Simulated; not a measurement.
System: rock-salt RbF. Method: RPBE (PAW).

Numerical settings: plane-wave cutoff 520 eV, 10×10×10 k mesh, Fermi–Dirac smearing 0.01 eV, scalar-relativistic PAW data made under PBE.

The cell is scaled about its equilibrium volume:

```json
[
 {"V (Å³/atom)": "24.442", "P (GPa)": "1.35", "direct gap at Γ (eV)": "5.714"},
 {"V (Å³/atom)": "24.962", "P (GPa)": "0.84", "direct gap at Γ (eV)": "5.615"},
 {"V (Å³/atom)": "25.482", "P (GPa)": "0.40", "direct gap at Γ (eV)": "5.521"},
 {"V (Å³/atom)": "26.002", "P (GPa)": "0.00", "direct gap at Γ (eV)": "5.430"},
 {"V (Å³/atom)": "26.522", "P (GPa)": "-0.36", "direct gap at Γ (eV)": "5.343"},
 {"V (Å³/atom)": "27.042", "P (GPa)": "-0.67", "direct gap at Γ (eV)": "5.258"},
 {"V (Å³/atom)": "27.562", "P (GPa)": "-0.95", "direct gap at Γ (eV)": "5.177"}
]
```

A straight line through the gaps at Γ against ln V gives a volume deformation potential dE_g(Γ)/d ln V of -4.5 eV: the gap at Γ widens under compression.

Measured, for comparison: band gap 10.3 eV (temperature not stated, no zero-point or thermal correction; as tabulated in Aguado et al. (1998), arXiv:cond-mat/9809176).

Note: the cell is over a tenth larger than the published one: the level's own overestimate first of all, though another phase or state, or a fault of the published cell, is possible.

Spin–orbit coupling is not included.
